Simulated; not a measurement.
In r²SCAN (plane waves, PAW), Rh in the fcc (Cu type) structure (Fm-3m) relaxes to a = 3.800 Å. Rh has 12 nearest neighbours from 2.69 Å (cuboctahedral).

Electronic character: metallic (no gap).

Measured, for comparison: a (Å) 3.794 [static lattice; 0 K; as given in Daniel Mejia-Rodriguez, S. B. Trickey, Physical review. B. (2018), arXiv:1807.09216] against 3.800. The calculation is for a static lattice.

Symmetry was held in the r²SCAN relaxation. No spin polarisation was allowed. Scalar-relativistic: spin–orbit coupling is off unless named, which matters more the heavier the elements.

Potentials: the earlier of the program's two PAW sets. The files were generated under PBE; for other functionals the program regenerates the frozen cores, and for LDA and PBEsol the local potential too.
